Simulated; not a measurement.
**AlO+ (quintet): one geometry, many settings**

Aim: run AlO+ (quintet) at one geometry under a spread of methods and options, and see what each costs and gives.

Computed with an electronic-structure code, Gaussian basis. Level: the settings change from run to run.

24 further runs of the same task are left out: 8 for a known fault of the program, 7 that didn't finish, 9 set aside as unsound or not needed.

### Step 1. What is computed

The geometry is a PBE0/def2-TZVP stationary point (not a proven minimum) of the parent state, kept for this charge and spin.

2 atoms, charge 1, spin multiplicity 5.

Atoms are counted from 1 here; the program's logs count them from 0.

Bond lengths: Al1–O2 1.784 Å.

### Step 2. MP2 on UHF/6-31G

File in.yaml:

```yaml
crystal:
  periodic: [false, false, false]
  atoms:
    - {symbol: Al, position_ang: [0.000000, 0.000000, 0.000000]}
    - {symbol: O, position_ang: [0.000000, 0.000000, 1.784100]}
basis:
  gaussian: {orbitals: 6-31G}
total_charge: 1
magnetization: {spin_polarized: true, initial_magnetization: 4}
correlation: {method: mp2, electrons: all}
scf: {lower_state_search: off}
```

Run with:

```bash
dft run in.yaml --threads 1 --pin off --events-out ev --progress --plain --max-ram 2393MiB
```

Output:

```text
Functional definition: HF
  name "HF"
  cite "Fock, Z. Phys. 61, 126 (1930) doi:10.1007/BF01340294"
  parent pbe
  exchange = exact_x
  correlation = 0
these checks for a lower state are left out or cut short: stability, starts, cluster_reference, orbital_swaps, neighbouring_geometries, increment
213 factors; integrals over basis functions are off by at most 1.6e-4 eV
mean field evaluation 1: about -8605.1880 eV, gradient 1.1e1 eV
mean field evaluation 2: about -8605.3945 eV, gradient 1.0e1 eV
mean field evaluation 4: about -8606.1943 eV, gradient 1.3e0 eV
mean field evaluation 8: about -8606.2359 eV, gradient 1.4e-2 eV
mean field evaluation 16: about -8606.2360 eV, gradient 2.6e-6 eV
mean field -8606.23602629 eV, -316.2733404499 hartree, gradient 2.6e-6 eV, S^2 6.006139; 0 other end points of the search recorded, 0 dependent functions left out
reference -8606.23602629 eV, -316.2733404499 hartree; 12, 8 occupied and 10, 14 virtual orbitals, 213 factors
second order -1.53784023 eV of doubles, -0.00000000 eV of singles
Total energy: -8607.77386652 eV, -316.3298550360 hartree
Checks for a lower state left out: stability, starts, cluster_reference, orbital_swaps, neighbouring_geometries, increment
```

It took 0.71 s on 1 thread of Intel Xeon at 2.50GHz, shared host.

From the report: ⟨S²⟩ of the determinant 6.006 (pure quintet: 6.00).

### Step 3. NEVPT2(6,5)/6-31G*

File in.yaml:

```yaml
crystal:
  periodic: [false, false, false]
  atoms:
    - {symbol: Al, position_ang: [0.000000, 0.000000, 0.000000]}
    - {symbol: O, position_ang: [0.000000, 0.000000, 1.784100]}
basis:
  gaussian: {orbitals: "6-31G*"}
total_charge: 1
magnetization: {spin_polarized: false, initial_magnetization: 4}
correlation: {method: sc_nevpt2, electrons: all, active_space: {window: {electrons: 6, orbitals: 5}}}
```

The command is unchanged.

Output, shortened:

```text
Functional definition: HF
  name "HF"
  cite "Fock, Z. Phys. 61, 126 (1930) doi:10.1007/BF01340294"
  parent pbe
[...]
290 factors; integrals over basis functions are off by at most 9.1e-4 eV
[...]
mean field -8606.80761334 eV, -316.2943458866 hartree, gradient 8.6e-7 eV, S^2 6.000000; 6 other end points of the search recorded, 0 dependent functions left out
reference -8606.80761334 eV, -316.2943458866 hartree; 12, 8 occupied and 22, 26 virtual orbitals, 290 factors
state -8606.80761334 eV, -316.2943458866 hartree
state -8606.80761334 eV, -316.2943458866 hartree; corrected -8609.94448370 eV, -316.4096237461 hartree
WARN: 1 active orbitals are nearly empty or full. The corrections depend on them more than the energy does, and are more stable in an active space without them
Total energy: -8609.94448370 eV, -316.4096237461 hartree
```

It took 2.4 s on 1 thread of Intel Xeon at 2.50GHz, shared host.

From the report: 2 determinants; active occupations 2.00, 1.00, 1.00, 1.00, 1.00. The report marks this result as in doubt.

### Step 4. MRCISD+Q(relaxed)(6,5)/6-31G

File in.yaml:

```yaml
crystal:
  periodic: [false, false, false]
  atoms:
    - {symbol: Al, position_ang: [0.000000, 0.000000, 0.000000]}
    - {symbol: O, position_ang: [0.000000, 0.000000, 1.784100]}
basis:
  gaussian: {orbitals: 6-31G}
total_charge: 1
magnetization: {spin_polarized: false, initial_magnetization: 4}
correlation: {method: fic_mrcisd_q_relaxed, electrons: outside_noble_gas, active_space: {window: {electrons: 6, orbitals: 5}}}
```

Same command.

Output, shortened:

```text
Functional definition: HF
  name "HF"
  cite "Fock, Z. Phys. 61, 126 (1930) doi:10.1007/BF01340294"
  parent pbe
[...]
213 factors; integrals over basis functions are off by at most 1.6e-4 eV
[...]
mean field -8606.14622849 eV, -316.2700404416 hartree, gradient 1.3e-6 eV, S^2 6.000000; 8 other end points of the search recorded, 0 dependent functions left out
reference -8606.14622849 eV, -316.2700404416 hartree; 12, 8 occupied and 10, 14 virtual orbitals, 213 factors
state -8606.14622849 eV, -316.2700404416 hartree
contracted CI cycle   1: correlation 0.00000000 eV, 0.0000000000 hartree, residual 1.22e1 eV
contracted CI cycle   2: correlation -1.68907887 eV, -0.0620725036 hartree, residual 1.83e0 eV
contracted CI cycle   3: correlation -1.74771736 eV, -0.0642274283 hartree, residual 5.63e-1 eV
contracted CI cycle   4: correlation -1.75337253 eV, -0.0644352519 hartree, residual 1.79e-1 eV
contracted CI cycle   5: correlation -1.75404032 eV, -0.0644597930 hartree, residual 5.35e-2 eV
contracted CI cycle   6: correlation -1.75409387 eV, -0.0644617609 hartree, residual 1.31e-2 eV
contracted CI cycle   7: correlation -1.75409751 eV, -0.0644618946 hartree, residual 4.35e-3 eV
contracted CI cycle   8: correlation -1.75409791 eV, -0.0644619091 hartree, residual 1.44e-3 eV
contracted CI cycle   9: correlation -1.75409795 eV, -0.0644619106 hartree, residual 4.10e-4 eV
state -8606.14622849 eV, -316.2700404416 hartree; corrected -8607.94600418 eV, -316.3361809782 hartree
WARN: 1 active orbitals are nearly empty or full. The corrections depend on them more than the energy does, and are more stable in an active space without them
Total energy: -8607.94600418 eV, -316.3361809782 hartree
```

Run time: 4.3 s. Hardware: 1 thread of Intel Xeon at 2.50GHz, shared host.

From the report: 2 determinants; active occupations 2.00, 1.00, 1.00, 1.00, 1.00. The report marks this result as in doubt.

### Step 5. MP2 on UHF/cc-pVDZ

File in.yaml:

```yaml
crystal:
  periodic: [false, false, false]
  atoms:
    - {symbol: Al, position_ang: [0.000000, 0.000000, 0.000000]}
    - {symbol: O, position_ang: [0.000000, 0.000000, 1.784100]}
basis:
  gaussian: {orbitals: cc-pVDZ}
total_charge: 1
magnetization: {spin_polarized: true, initial_magnetization: 4}
correlation: {method: mp2, electrons: all}
output: {forces: true}
```

Same command.

Output, shortened:

```text
Functional definition: HF
  name "HF"
  cite "Fock, Z. Phys. 61, 126 (1930) doi:10.1007/BF01340294"
  parent pbe
[...]
309 factors; integrals over basis functions are off by at most 6.8e-4 eV
[...]
mean field -8607.42034149 eV, -316.3168632309 hartree, gradient 1.2e-6 eV, S^2 6.007934; 9 other end points of the search recorded, 0 dependent functions left out
reference -8607.42034149 eV, -316.3168632309 hartree; 12, 8 occupied and 20, 24 virtual orbitals, 309 factors
second order -3.15579169 eV of doubles, -0.00000000 eV of singles
[...]
Total energy: -8610.57613318 eV, -316.4328364363 hartree
Atom 0 at     0.000000     0.000000     0.000000 Å, force    -0.000000     0.000000    -6.145104 eV/Å
Atom 1 at     0.000000     0.000000     1.784100 Å, force     0.000000    -0.000000     6.145104 eV/Å
Dipole moment:     0.000000    -0.000000    -0.101338 e Å
```

Run time: 3.2 s. Hardware: 1 thread of Intel Xeon at 2.50GHz, shared host.

From the report: ⟨S²⟩ of the determinant 6.008 (pure quintet: 6.00).

### Step 6. MRCISD+Q(relaxed)(6,8)/6-31G

File in.yaml:

```yaml
crystal:
  periodic: [false, false, false]
  atoms:
    - {symbol: Al, position_ang: [0.000000, 0.000000, 0.000000]}
    - {symbol: O, position_ang: [0.000000, 0.000000, 1.784100]}
basis:
  gaussian: {orbitals: 6-31G}
total_charge: 1
magnetization: {spin_polarized: false, initial_magnetization: 4}
correlation: {method: fic_mrcisd_q_relaxed, electrons: valence, active_space: {window: {electrons: 6, orbitals: 8}}}
```

The command is unchanged.

Output, shortened:

```text
Functional definition: HF
  name "HF"
  cite "Fock, Z. Phys. 61, 126 (1930) doi:10.1007/BF01340294"
  parent pbe
[...]
213 factors; integrals over basis functions are off by at most 1.6e-4 eV
[...]
mean field -8606.14622849 eV, -316.2700404416 hartree, gradient 1.3e-6 eV, S^2 6.000000; 8 other end points of the search recorded, 0 dependent functions left out
reference -8606.14622849 eV, -316.2700404416 hartree; 12, 8 occupied and 10, 14 virtual orbitals, 213 factors
state -8607.06498150 eV, -316.3038039918 hartree
contracted CI cycle   1: correlation 0.00000000 eV, 0.0000000000 hartree, residual 8.48e0 eV
contracted CI cycle   2: correlation -0.82542454 eV, -0.0303337923 hartree, residual 1.80e0 eV
contracted CI cycle   3: correlation -0.87093659 eV, -0.0320063293 hartree, residual 6.19e-1 eV
contracted CI cycle   4: correlation -0.87634189 eV, -0.0322049704 hartree, residual 2.90e-1 eV
contracted CI cycle   5: correlation -0.87771006 eV, -0.0322552498 hartree, residual 1.19e-1 eV
contracted CI cycle   6: correlation -0.87798610 eV, -0.0322653941 hartree, residual 5.79e-2 eV
contracted CI cycle   7: correlation -0.87806328 eV, -0.0322682302 hartree, residual 3.34e-2 eV
contracted CI cycle   8: correlation -0.87808801 eV, -0.0322691392 hartree, residual 2.14e-2 eV
contracted CI cycle   9: correlation -0.87809987 eV, -0.0322695752 hartree, residual 1.48e-2 eV
contracted CI cycle  10: correlation -0.87810510 eV, -0.0322697672 hartree, residual 8.54e-3 eV
contracted CI cycle  11: correlation -0.87810670 eV, -0.0322698259 hartree, residual 4.10e-3 eV
contracted CI cycle  12: correlation -0.87810696 eV, -0.0322698357 hartree, residual 1.60e-3 eV
contracted CI cycle  13: correlation -0.87810700 eV, -0.0322698372 hartree, residual 7.29e-4 eV
state -8607.06498150 eV, -316.3038039918 hartree; corrected -8607.95504891 eV, -316.3365133658 hartree
Total energy: -8607.95504891 eV, -316.3365133658 hartree
```

Run time: 12 s. Hardware: 1 thread of Intel Xeon at 2.50GHz, shared host.

From the report: 116 determinants; active occupations 1.98, 1.00, 1.00, 1.00, 1.00, 0.02, 0.00, 0.00.

### Step 7. CCSDT(Q) on ROHF/STO-3G

File in.yaml:

```yaml
crystal:
  periodic: [false, false, false]
  atoms:
    - {symbol: Al, position_ang: [0.000000, 0.000000, 0.000000]}
    - {symbol: O, position_ang: [0.000000, 0.000000, 1.784100]}
basis:
  gaussian: {orbitals: STO-3G}
total_charge: 1
magnetization: {spin_polarized: false, initial_magnetization: 4}
correlation: {method: ccsdt_q, electrons: all}
```

Launched as before.

Output:

```text
Functional definition: HF
  name "HF"
  cite "Fock, Z. Phys. 61, 126 (1930) doi:10.1007/BF01340294"
  parent pbe
  exchange = exact_x
  correlation = 0
222 factors; integrals over basis functions are off by at most 2.5e-8 eV
mean field evaluation 1: about -8503.5454 eV, gradient 3.8e0 eV
mean field evaluation 2: about -8503.5708 eV, gradient 3.7e0 eV
mean field evaluation 4: about -8503.8102 eV, gradient 1.3e-1 eV
mean field evaluation 8: about -8503.8103 eV, gradient 5.5e-6 eV
mean field evaluation 16: about -8503.8103 eV, gradient 1.3e-6 eV
mean field evaluation 32: about -8503.8103 eV, gradient 1.1e-1 eV
mean field evaluation 64: about -8503.8102 eV, gradient 1.3e-1 eV
mean field evaluation 96: about -8502.1683 eV, gradient 3.2e-5 eV
mean field -8503.81032272 eV, -312.5092652702 hartree, gradient 5.5e-6 eV, S^2 6.000000; 8 other end points of the search recorded, 0 dependent functions left out
determinant -8503.81032272 eV, -312.5092652702 hartree, with singles and doubles -8504.22310308 eV, -312.5244346687 hartree
determinant -8502.30976965 eV, -312.4541209622 hartree, with singles and doubles -8502.59652164 eV, -312.4646589035 hartree
determinant -8502.16826940 eV, -312.4489209238 hartree, with singles and doubles -8502.44448158 eV, -312.4590715340 hartree
reference -8503.81032272 eV, -312.5092652702 hartree; 12, 8 occupied and 2, 6 virtual orbitals, 222 factors
second order -0.29848510 eV of doubles, -0.03175289 eV of singles
cycle   1  -0.37304576 eV  change   -4.2e-2 eV  update   2.2e-2
cycle   2  -0.41453835 eV  change   -4.1e-2 eV  update   1.1e-2
cycle   3  -0.41657891 eV  change   -2.0e-3 eV  update   4.0e-3
cycle   4  -0.41725309 eV  change   -6.7e-4 eV  update   2.3e-3
cycle   5  -0.41866257 eV  change   -1.4e-3 eV  update   1.4e-3
cycle   6  -0.41897481 eV  change   -3.1e-4 eV  update   7.5e-4
cycle   7  -0.41892488 eV  change    5.0e-5 eV  update   3.0e-4
cycle   8  -0.41895797 eV  change   -3.3e-5 eV  update   1.2e-4
cycle   9  -0.41894966 eV  change    8.3e-6 eV  update   5.5e-5
cycle  10  -0.41895287 eV  change   -3.2e-6 eV  update   2.1e-5
cycle  11  -0.41894770 eV  change    5.2e-6 eV  update   1.1e-5
cycle  12  -0.41894821 eV  change   -5.1e-7 eV  update   3.9e-6
cycle  13  -0.41894943 eV  change   -1.2e-6 eV  update   1.6e-6
perturbative correction -0.00000397 eV, -0.0000001460 hartree
Total energy: -8504.22927612 eV, -312.5246615237 hartree
```

It took 15 s on 1 thread of Intel Xeon at 2.50GHz, shared host.

From the report: correlation -0.4190 eV; T1 0.007; largest double amplitude 0.03.

### Step 8. MRCISD+Q(4,7)/cc-pVDZ

File in.yaml:

```yaml
crystal:
  periodic: [false, false, false]
  atoms:
    - {symbol: Al, position_ang: [0.000000, 0.000000, 0.000000]}
    - {symbol: O, position_ang: [0.000000, 0.000000, 1.784100]}
basis:
  gaussian: {orbitals: cc-pVDZ}
total_charge: 1
magnetization: {spin_polarized: false, initial_magnetization: 4}
correlation: {method: fic_mrcisd_q, electrons: valence, active_space: {window: {electrons: 4, orbitals: 7}, states: [{multiplicity: 5, weights: [1, 1, 1]}], root: 1}}
scf: {lower_state_search: off}
```

Same command.

Output, shortened:

```text
Functional definition: HF
  name "HF"
  cite "Fock, Z. Phys. 61, 126 (1930) doi:10.1007/BF01340294"
  parent pbe
[...]
543 factors; integrals over basis functions are off by at most 1.8e-7 eV
[...]
mean field -8607.25169218 eV, -316.3106654830 hartree, gradient 4.6e-6 eV, S^2 6.000000; 0 other end points of the search recorded, 0 dependent functions left out
reference -8607.25169218 eV, -316.3106654830 hartree; 12, 8 occupied and 20, 24 virtual orbitals, 543 factors
state -8607.23394559 eV, -316.3100133078 hartree
state -8607.19306290 eV, -316.3085108966 hartree
state -8604.43902191 eV, -316.2073017568 hartree
contracted CI cycle   1: correlation 0.00000000 eV, 0.0000000000 hartree, residual 2.02e1 eV
contracted CI cycle   2: correlation -3.52711446 eV, -0.1296190656 hartree, residual 1.93e0 eV
[...]
contracted CI cycle   5: correlation -3.75607845 eV, -0.1380333369 hartree, residual 1.92e-1 eV
contracted CI cycle   6: correlation -3.75759672 eV, -0.1380891325 hartree, residual 1.69e-1 eV
contracted CI cycle   7: correlation -3.75851209 eV, -0.1381227716 hartree, residual 1.05e-1 eV
contracted CI cycle   8: correlation -3.75871345 eV, -0.1381301714 hartree, residual 3.52e-2 eV
contracted CI cycle   9: correlation -3.75873224 eV, -0.1381308619 hartree, residual 1.03e-2 eV
contracted CI cycle  10: correlation -3.75873401 eV, -0.1381309273 hartree, residual 3.76e-3 eV
contracted CI cycle  11: correlation -3.75873430 eV, -0.1381309379 hartree, residual 1.67e-3 eV
contracted CI cycle  12: correlation -3.75873437 eV, -0.1381309402 hartree, residual 9.05e-4 eV
state -8604.43902191 eV, -316.2073017568 hartree; corrected -8608.40741364 eV, -316.3531374633 hartree
Total energy: -8610.96954487 eV, -316.4472940490 hartree
Checks for a lower state left out: stability, starts, cluster_reference, orbital_swaps, neighbouring_geometries, increment
```

Wall time 11 s (1 thread of Intel Xeon at 2.50GHz, shared host).

From the report: 20 determinants; active occupations (of the averaged states) 1.00, 1.00, 1.00, 0.33, 0.33, 0.33, 0.00.

### Step 9. BCCD(T) on ROHF/STO-3G

File in.yaml:

```yaml
crystal:
  periodic: [false, false, false]
  atoms:
    - {symbol: Al, position_ang: [0.000000, 0.000000, 0.000000]}
    - {symbol: O, position_ang: [0.000000, 0.000000, 1.784100]}
basis:
  gaussian: {orbitals: STO-3G}
total_charge: 1
magnetization: {spin_polarized: false, initial_magnetization: 4}
correlation: {method: bccd_t, electrons: all, diis_vectors: 4}
output: {forces: true}
```

Same command.

Output, shortened:

```text
Functional definition: HF
  name "HF"
  cite "Fock, Z. Phys. 61, 126 (1930) doi:10.1007/BF01340294"
  parent pbe
[...]
161 factors; integrals over basis functions are off by at most 2.3e-5 eV
[...]
mean field -8503.81024671 eV, -312.5092624770 hartree, gradient 5.2e-6 eV, S^2 6.000000; 8 other end points of the search recorded, 0 dependent functions left out
determinant -8503.81024671 eV, -312.5092624770 hartree, with singles and doubles -8504.22302675 eV, -312.5244318636 hartree
determinant -8502.30969869 eV, -312.4541183544 hartree, with singles and doubles -8502.59644970 eV, -312.4646562597 hartree
determinant -8502.16819831 eV, -312.4489183112 hartree, with singles and doubles -8502.44440938 eV, -312.4590688810 hartree
reference -8503.81024671 eV, -312.5092624770 hartree; 12, 8 occupied and 2, 6 virtual orbitals, 161 factors
second order -0.29848435 eV of doubles, -0.03175292 eV of singles
cycle   1  -0.41292503 eV  change   -1.4e-4 eV  update   1.4e-3
[...]
cycle  10  -0.41255953 eV  change   -3.3e-7 eV  update   3.7e-7
perturbative correction -0.00605306 eV, -0.0002224457 hartree
[...]
Total energy: -8504.22885930 eV, -312.5246462059 hartree
Atom 0 at     0.000000     0.000000     0.000000 Å, force    -0.000000     0.000000    -5.201668 eV/Å
Atom 1 at     0.000000     0.000000     1.784100 Å, force    -0.000000    -0.000000     5.201668 eV/Å
Dipole moment:    -0.000000    -0.000000    -0.135177 e Å
```

It took 4.7 s on 1 thread of Intel Xeon at 2.50GHz, shared host.

From the report: correlation -0.4186 eV; largest double amplitude 0.03.

### Step 10. BCCD on ROHF/6-31++G**

File in.yaml:

```yaml
crystal:
  periodic: [false, false, false]
  atoms:
    - {symbol: Al, position_ang: [0.000000, 0.000000, 0.000000]}
    - {symbol: O, position_ang: [0.000000, 0.000000, 1.784100]}
basis:
  gaussian: {orbitals: "6-31++G**"}
total_charge: 1
magnetization: {spin_polarized: false, initial_magnetization: 4}
correlation: {method: bccd, electrons: outside_noble_gas, diis_vectors: 12}
scf: {lower_state_search: full}
```

The command is unchanged.

Output, shortened:

```text
Functional definition: HF
  name "HF"
  cite "Fock, Z. Phys. 61, 126 (1930) doi:10.1007/BF01340294"
  parent pbe
[...]
346 factors; integrals over basis functions are off by at most 7.2e-4 eV
[...]
mean field -8606.88834810 eV, -316.2973128341 hartree, gradient 2.1e-6 eV, S^2 6.000000; 14 other end points of the search recorded, 0 dependent functions left out
[...]
determinant -8606.88834810 eV, -316.2973128341 hartree, with singles and doubles -8610.36277855 eV, -316.4249957981 hartree
determinant -8605.60401478 eV, -316.2501144552 hartree, with singles and doubles -8609.02919368 eV, -316.3759874581 hartree
determinant -8605.40339165 eV, -316.2427416911 hartree, with singles and doubles -8608.81412456 eV, -316.3680838138 hartree
determinant -8604.12659833 eV, -316.1958204022 hartree, with singles and doubles -8607.82100921 eV, -316.3315874978 hartree
6 core orbitals not correlated: weight in the atoms' cores, before any rotation towards them, 1.000 or more for the frozen orbitals, at most 0.000 for the correlated occupied ones
reference -8606.88834810 eV, -316.2973128341 hartree; 6, 2 occupied and 30, 34 virtual orbitals, 346 factors
second order -2.88430379 eV of doubles, -0.11290684 eV of singles
cycle   1  -3.50343963 eV  change   -1.7e-1 eV  update   1.7e-2
[...]
cycle  10  -3.52025229 eV  change   -2.4e-6 eV  update   6.2e-6
Total energy: -8610.40860039 eV, -316.4266797198 hartree
```

It took 15 s on 1 thread of Intel Xeon at 2.50GHz, shared host.

From the report: correlation -3.5203 eV; largest double amplitude 0.03.

### Step 11. All runs side by side

 † marks a result that the program doubts.

```
                                               level         correlated  functions  energy (eV)    time
                                    MP2 on UHF/6-31G                all         22   -8607.7739  0.71 s
                                NEVPT2(6,5)/6-31G* †                all         34   -8609.9445   2.4 s
                      MRCISD+Q(relaxed)(6,5)/6-31G †  outside noble gas         22   -8607.9460   4.3 s
                                  MP2 on UHF/cc-pVDZ                all         32   -8610.5761   3.2 s
                        MRCISD+Q(relaxed)(6,8)/6-31G            valence         22   -8607.9550    12 s
                             CCSDT(Q) on ROHF/STO-3G                all         14   -8504.2293    15 s
MRCISD+Q(4,7)/cc-pVDZ (excited root 1 of an average)            valence         32   -8610.9695    11 s
                              BCCD(T) on ROHF/STO-3G                all         14   -8504.2289   4.7 s
                              BCCD on ROHF/6-31++G**  outside noble gas         42   -8610.4086    15 s
```

### Step 12. Results

| quantity | value |
| --- | --- |
| runs | 9 |
| quickest | MP2 on UHF/6-31G, 0.71 s |
| slowest | BCCD on ROHF/6-31++G**, 15 s |

**Reading.** Total energies in different bases, with other cores or another treatment of relativity can't be set against each other. BCCD on ROHF/6-31++G** took 21 times as long as MP2 on UHF/6-31G; the jobs differ in more than the method.
